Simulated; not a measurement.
GaNi (CsCl type, Pm-3m), DFT-PBEsol with PAW potentials, all energies at zero smearing, with the estimated change up to a 700 eV cutoff added, with one set of potentials and settings (totals compare only within such a set). Cell of 2 atoms (1 Ga, 1 Ni): -9549.017 eV.

```
element                             reference phase  E (eV/atom)
-------  ------------------------------------------  -----------
Ga                        Cmce, 4 atoms in the cell   -3743.2073
Ni       Fm-3m, 1 atoms in the cell, spin-polarised   -5804.9838
```

Formation energy per atom, worked out: (-9549.017 − 1×(-3743.2073) − 1×(-5804.9838))/2 = -0.413 eV/atom (-40 kJ per mol of atoms), at 0 K, without zero-point energy or fitted corrections.

Measured, for comparison: ΔH_f (eV/atom) -0.47 [room temperature; 298 K; as given in Amanda Wang, Ryan Kingsbury, Matthew McDermott et al., Scientific Reports (2021), doi:10.1038/s41598-021-94550-5] against -0.41. The calculation is for a static lattice.

The cell is a constructed one: a structure type filled with these elements; the Crystallography Open Database files this formula in space group No. 221, but the cells were not matched. Whether it is the stable phase at ambient conditions was not checked. The PBEsol relaxation kept the symmetry of its start; of distortions, only those at the zone centre were tested. The workflow began spin-polarised and lost its moments. The references are the lowest solids computed at this level, not always the standard phases.

Potentials: the earlier of the program's two PAW sets. The files were generated under PBE; for other functionals the program regenerates the frozen cores, and for LDA and PBEsol the local potential too.
